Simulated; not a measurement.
# CH₃Si (doublet): one geometry, many settings at a displaced geometry (v1)

Aim: run CH₃Si (doublet) at one geometry under a spread of methods and options, and see what each costs and gives.

Method: the settings change from run to run; program: unnamed code, Gaussian basis.

21 further runs of the same task are left out: 1 for a known fault of the program, 8 that didn't finish, 12 set aside as unsound or not needed.

## Step 1: What is computed

The geometry is a PBE0/def2-TZVP stationary point (not a proven minimum) with its atoms shifted at random (size 0.040 Å).

5 atoms, charge 0, spin multiplicity 2.

Atoms are counted from 1 here; the program's logs count them from 0.

Bond lengths: Si1–C2 1.900 Å, C2–H3 1.046 Å, C2–H4 1.119 Å, C2–H5 1.028 Å. Angles: Si1–C2–H3 119.2°, Si1–C2–H4 114.6°, Si1–C2–H5 108.0°, H3–C2–H4 106.0°, H3–C2–H5 101.9°, H4–C2–H5 105.7°.

Geometry (Å):

```
atom     x (Å)     y (Å)     z (Å)
 Si1   0.00141   0.00403   0.69272
  C2  -0.00984  -0.01212  -1.20720
  H3  -0.39274  -0.84722  -1.70822
  H4  -0.49551   0.87880  -1.67842
  H5   0.96615   0.00056  -1.53048
```

## Step 2: HF/cc-pVDZ

File in.yaml:

```yaml
crystal:
  periodic: [false, false, false]
  atoms:
    - {symbol: Si, position_ang: [0.001411, 0.004028, 0.692722]}
    - {symbol: C, position_ang: [-0.009837, -0.012115, -1.207197]}
    - {symbol: H, position_ang: [-0.392736, -0.847224, -1.708219]}
    - {symbol: H, position_ang: [-0.495513, 0.878801, -1.678417]}
    - {symbol: H, position_ang: [0.966154, 0.000560, -1.530484]}
basis:
  gaussian: {orbitals: cc-pVDZ}
magnetization: {spin_polarized: true, initial_magnetization: 1}
hamiltonian: {xc: hf}
output: {forces: true, orbitals: {seedname: orbitals}}
```

Command:

```sh
dft run in.yaml --threads 1 --pin off --events-out ev --progress --plain --max-ram 2393MiB
```

The program printed:

```text
Functional definition: HF
  name "HF"
  cite "Fock, Z. Phys. 61, 126 (1930) doi:10.1007/BF01340294"
  parent pbe
  exchange = exact_x
  correlation = 0
444 factors; integrals over basis functions are off by at most 1.0e-3 eV
mean field evaluation 1: about -8936.3775 eV, gradient 1.6e1 eV
mean field evaluation 2: about -8936.4130 eV, gradient 1.6e1 eV
mean field evaluation 4: about -8938.0486 eV, gradient 1.7e0 eV
mean field evaluation 8: about -8938.0864 eV, gradient 9.7e-2 eV
mean field evaluation 16: about -8938.0876 eV, gradient 1.8e-5 eV
mean field evaluation 32: about -8938.0629 eV, gradient 6.6e-2 eV
mean field evaluation 64: about -8938.0708 eV, gradient 5.4e-2 eV
mean field evaluation 96: about -8937.0744 eV, gradient 4.8e0 eV
mean field evaluation 128: about -8938.0847 eV, gradient 3.5e-1 eV
mean field evaluation 160: about -8938.0874 eV, gradient 8.4e-3 eV
mean field -8938.08757922 eV, -328.4686600831 hartree, gradient 3.7e-7 eV, S^2 0.773442; 3 other end points of the search recorded, 0 dependent functions left out
the calculation of the forces begins
reference -8938.08757922 eV, -328.4686600831 hartree; 12, 11 occupied and 35, 36 virtual orbitals, 444 factors
Total energy: -8938.08757922 eV, -328.4686600831 hartree
Atom 0 at     0.001411     0.004028     0.692722 Å, force    -0.038179    -0.071779     0.244564 eV/Å
Atom 1 at    -0.009837    -0.012115    -1.207197 Å, force    -2.337306     1.962292     0.398552 eV/Å
Atom 2 at    -0.392736    -0.847224    -1.708219 Å, force    -1.070739    -1.772721    -0.490771 eV/Å
Atom 3 at    -0.495513     0.878801    -1.678417 Å, force     0.331189    -0.455036     0.507068 eV/Å
Atom 4 at     0.966154     0.000560    -1.530484 Å, force     3.115035     0.337244    -0.659414 eV/Å
Dipole moment:     0.010471    -0.008086    -0.248743 e Å
```

It took 1 s on 1 thread of Arm Neoverse V2, shared host.

From the report: ⟨S²⟩ of the determinant 0.773 (pure doublet: 0.75).

## Step 3: CASSCF(3,5)/6-31G*

in.yaml: that of step 2 with these lines changed.

```diff
@@ -9,5 +9,6 @@
 basis:
-  gaussian: {orbitals: cc-pVDZ}
-magnetization: {spin_polarized: true, initial_magnetization: 1}
-hamiltonian: {xc: hf}
-output: {forces: true, orbitals: {seedname: orbitals}}
+  gaussian: {orbitals: "6-31G*", fitting: {mean_field: def2-universal-jkfit}}
+magnetization: {spin_polarized: false, initial_magnetization: 1}
+correlation: {active_space: {window: {electrons: 3, orbitals: 5}, states: [{multiplicity: 2, weights: [1, 0.5, 1]}]}}
+accuracy: high
+output: {forces: true}
```

Launched as before.

The program printed, cut to the lines that bear on the results:

```text
Functional definition: HF
  name "HF"
  cite "Fock, Z. Phys. 61, 126 (1930) doi:10.1007/BF01340294"
  parent pbe
[...]
257 factors; integrals over basis functions are off by at most 5.4e-2 eV
[...]
mean field -8937.48260303 eV, -328.4464276181 hartree, gradient 2.2e-8 eV, S^2 0.750000; 4 other end points of the search recorded, 0 dependent functions left out
reference -8937.48260303 eV, -328.4464276181 hartree; 12, 11 occupied and 28, 29 virtual orbitals, 257 factors
state -8938.05798413 eV, -328.4675724836 hartree
state -8937.86308396 eV, -328.4604100344 hartree
state -8934.21655423 eV, -328.3264025384 hartree
[...]
Total energy: -8936.48243214 eV, -328.4096720157 hartree
Atom 0 at     0.001411     0.004028     0.692722 Å, force    -0.137989    -0.090272     0.248459 eV/Å
Atom 1 at    -0.009837    -0.012115    -1.207197 Å, force    -1.872244     1.934197    -0.262809 eV/Å
Atom 2 at    -0.392736    -0.847224    -1.708219 Å, force    -1.038653    -1.493938    -0.184474 eV/Å
Atom 3 at    -0.495513     0.878801    -1.678417 Å, force     0.388416    -0.694756     0.719989 eV/Å
Atom 4 at     0.966154     0.000560    -1.530484 Å, force     2.660469     0.344768    -0.521166 eV/Å
Dipole moment:     0.018212    -0.003202    -0.210076 e Å
```

It took 0.93 s on 1 thread of Arm Neoverse V2, shared host.

From the report: 50 determinants; active occupations (of the averaged states) 1.57, 1.02, 0.39, 0.02, 0.01.

## Step 4: BCCD on UHF/def2-SVP

File in.yaml:

```yaml
crystal:
  periodic: [false, false, false]
  atoms:
    - {symbol: Si, position_ang: [0.001411, 0.004028, 0.692722]}
    - {symbol: C, position_ang: [-0.009837, -0.012115, -1.207197]}
    - {symbol: H, position_ang: [-0.392736, -0.847224, -1.708219]}
    - {symbol: H, position_ang: [-0.495513, 0.878801, -1.678417]}
    - {symbol: H, position_ang: [0.966154, 0.000560, -1.530484]}
basis:
  gaussian: {orbitals: def2-SVP}
magnetization: {spin_polarized: true, initial_magnetization: 1}
correlation: {method: bccd, electrons: outside_noble_gas}
accuracy: high
scf: {lower_state_search: off}
```

Launched as before.

The program printed, cut to the lines that bear on the results:

```text
Functional definition: HF
  name "HF"
  cite "Fock, Z. Phys. 61, 126 (1930) doi:10.1007/BF01340294"
  parent pbe
[...]
994 factors; integrals over basis functions are off by at most 3.9e-9 eV
[...]
mean field -8934.71724283 eV, -328.3448025052 hartree, gradient 1.9e-8 eV, S^2 0.769848; 0 other end points of the search recorded, 0 dependent functions left out
6 core orbitals not correlated: weight in the atoms' cores, before any rotation towards them, 1.000 or more for the frozen orbitals, at most 0.000 for the correlated occupied ones
reference -8934.71724283 eV, -328.3448025052 hartree; 6, 5 occupied and 35, 36 virtual orbitals, 994 factors
second order -5.62240611 eV of doubles, -0.00000000 eV of singles
cycle   1  -6.26504810 eV  change   -6.4e-1 eV  update   6.8e-2
[...]
cycle  38  -6.54960955 eV  change   7.2e-10 eV  update   1.3e-9
Total energy: -8941.26685238 eV, -328.5854962165 hartree
Checks for a lower state left out: stability, starts, cluster_reference, orbital_swaps, neighbouring_geometries, increment
```

Run time: 4.2 s. Hardware: 1 thread of Arm Neoverse V2, shared host.

From the report: ⟨S²⟩ of the determinant 0.770 (pure doublet: 0.75); correlation -6.5496 eV; largest double amplitude 0.08.

## Step 5: CCSD(T) on ROHF/6-31++G**

in.yaml: that of step 4 with these lines changed.

```diff
@@ -9,6 +9,5 @@
 basis:
-  gaussian: {orbitals: def2-SVP}
-magnetization: {spin_polarized: true, initial_magnetization: 1}
-correlation: {method: bccd, electrons: outside_noble_gas}
+  gaussian: {orbitals: "6-31++G**"}
+magnetization: {spin_polarized: false, initial_magnetization: 1}
+correlation: {method: ccsd_t, electrons: valence}
 accuracy: high
-scf: {lower_state_search: off}
```

Same command.

The program printed, cut to the lines that bear on the results:

```text
Functional definition: HF
  name "HF"
  cite "Fock, Z. Phys. 61, 126 (1930) doi:10.1007/BF01340294"
  parent pbe
[...]
1220 factors; integrals over basis functions are off by at most 3.8e-9 eV
[...]
mean field -8937.66832957 eV, -328.4532529425 hartree, gradient 1.5e-8 eV, S^2 0.750000; 7 other end points of the search recorded, 0 dependent functions left out
[...]
determinant -8937.66832957 eV, -328.4532529425 hartree, with singles and doubles -8944.30640018 eV, -328.6971975380 hartree
determinant -8937.62004195 eV, -328.4514784052 hartree, with singles and doubles -8944.25430284 eV, -328.6952829961 hartree
determinant -8937.66832957 eV, -328.4532529425 hartree, with singles and doubles -8944.29252926 eV, -328.6966877912 hartree
determinant -8937.62004195 eV, -328.4514784052 hartree, with singles and doubles -8944.24036580 eV, -328.6947708192 hartree
[...]
6 core orbitals not correlated: weight in the atoms' cores, before any rotation towards them, 1.000 or more for the frozen orbitals, at most 0.000 for the correlated occupied ones
reference -8937.66832957 eV, -328.4532529425 hartree; 6, 5 occupied and 48, 49 virtual orbitals, 1220 factors
second order -5.70275045 eV of doubles, -0.05218916 eV of singles
cycle   1  -6.62419980 eV  change   -1.1e-7 eV  update   5.6e-6
[...]
cycle  19  -6.62419938 eV  change   2.3e-10 eV  update   1.3e-9
perturbative correction -0.17925543 eV, -0.0065875155 hartree
Total energy: -8944.47178438 eV, -328.7032752953 hartree
```

It took 16 s on 1 thread of Arm Neoverse V2, shared host; peak memory 0.32 GiB.

From the report: correlation -6.8035 eV; T1 0.015; largest double amplitude 0.06.

## Step 6: BCCD(T) on ROHF/6-31G*

in.yaml: that of step 5 with these lines changed.

```diff
@@ -9,5 +9,4 @@
 basis:
-  gaussian: {orbitals: "6-31++G**"}
+  gaussian: {orbitals: "6-31G*"}
 magnetization: {spin_polarized: false, initial_magnetization: 1}
-correlation: {method: ccsd_t, electrons: valence}
-accuracy: high
+correlation: {method: bccd_t, electrons: outside_noble_gas, diis_vectors: 4}
```

The command is unchanged.

The program printed, cut to the lines that bear on the results:

```text
Functional definition: HF
  name "HF"
  cite "Fock, Z. Phys. 61, 126 (1930) doi:10.1007/BF01340294"
  parent pbe
[...]
403 factors; integrals over basis functions are off by at most 1.3e-3 eV
[...]
mean field -8937.48260974 eV, -328.4464278648 hartree, gradient 1.3e-6 eV, S^2 0.750000; 6 other end points of the search recorded, 0 dependent functions left out
[...]
determinant -8937.48260974 eV, -328.4464278648 hartree, with singles and doubles -8943.49806058 eV, -328.6674916055 hartree
determinant -8937.43355037 eV, -328.4446249660 hartree, with singles and doubles -8943.44568476 eV, -328.6655668297 hartree
determinant -8937.48260974 eV, -328.4464278648 hartree, with singles and doubles -8943.49794762 eV, -328.6674874543 hartree
determinant -8937.43355037 eV, -328.4446249660 hartree, with singles and doubles -8943.44554777 eV, -328.6655617953 hartree
[...]
6 core orbitals not correlated: weight in the atoms' cores, before any rotation towards them, 1.000 or more for the frozen orbitals, at most 0.000 for the correlated occupied ones
reference -8937.48260974 eV, -328.4464278648 hartree; 6, 5 occupied and 28, 29 virtual orbitals, 403 factors
second order -5.10540818 eV of doubles, -0.05184233 eV of singles
cycle   1  -6.01073806 eV  change    4.6e-3 eV  update   4.8e-3
[...]
cycle   9  -6.00757141 eV  change    4.0e-6 eV  update   1.2e-5
perturbative correction -0.16023094 eV, -0.0058883784 hartree
Total energy: -8943.65041209 eV, -328.6730904202 hartree
```

Wall time 2.5 s (1 thread of Arm Neoverse V2, shared host).

From the report: correlation -6.1678 eV; largest double amplitude 0.08.

(Part 1 of 2 ends here.)
